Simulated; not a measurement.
**Eu: computed property card**

Eu:
```cif
data_Eu
_chemical_formula_sum 'Eu1'
_space_group_name_H-M_alt 'P 1'
_space_group_IT_number 1
_cell_length_a 3.83494
_cell_length_b 3.83494
_cell_length_c 3.83494
_cell_angle_alpha 109.471
_cell_angle_beta 109.471
_cell_angle_gamma 109.471
loop_
_space_group_symop_operation_xyz
  'x, y, z'
loop_
_atom_site_label
_atom_site_type_symbol
_atom_site_fract_x
_atom_site_fract_y
_atom_site_fract_z
_atom_site_occupancy
Eu1 Eu 0.00000 0.00000 0.00000 1
```
Starting moments (μB, in the order of the atoms Eu): 7.8.

Space group Im-3m (No. 229), bcc (W type); conventional cell a = 4.4282 Å, b = 4.4282 Å, c = 4.4282 Å, α = 90.00°, β = 90.00°, γ = 90.00°.

Method: r²SCAN+D4 (plane waves, PAW). Geometry: relaxed at this level of theory. Other levels are named where they apply.

### Cell and energy

- Volume per atom: 43.42 Å³
- Density: 5.81 g/cm³

### Electronic structure

Electronic character: metallic (no gap)
Density of states at the Fermi level: 1.8 states/eV per atom (mean over ±0.08 eV)

### Magnetism

- Magnetic order = ferromagnetic
- Net moment = 7.86 μB per atom

### Mechanics

* **Bulk modulus (Birch–Murnaghan fit)**: 14.6 GPa
* **Pressure derivative B′**: 3.5
* **Elastic constants (relaxed ions, GPa)**: C11 = 17.7, C12 = 12.9, C44 = 12.9
* **Mechanical stability**: stable (all eigenvalues of C positive)
* **Hill bulk and shear moduli**: 14.5 and 6.7 GPa
* **Young's modulus**: 17.4 GPa
* **Poisson's ratio**: 0.30
* **Debye temperature from the elastic constants**: 101 K

Measured values beside these (the calculation is for a static lattice, so differences also hold thermal and zero-point effects unless the basis says static lattice):

```tsv
quantity	measured	r²SCAN+D4	basis and source
B₀ (GPa)	10.9	14.6	room temperature; as given in arXiv:1012.3782
```

The r²SCAN+D4 relaxation kept the symmetry of its start. The final state is ferromagnetic, chosen from 3 collinear starts compared on coarse meshes (ties went to the first, and starts can fall back to one state), not a proven ground state. Textbook magnetic order: helical. Caveat: open 4f shells can settle in a state that is not the lowest. Other orbital occupations within this spin state were not tried. No Hubbard U is applied. The pairwise dispersion correction was not fitted to metals. As this level gives no gap, shear constants depend on the k-mesh and smearing (Fermi–Dirac, 0.1 eV here). Scalar-relativistic: spin–orbit coupling is off unless named, which matters more the heavier the elements.

Potentials: the earlier of the program's two PAW sets. The files were generated under PBE; for other functionals the program regenerates the frozen cores, and for LDA and PBEsol the local potential too.
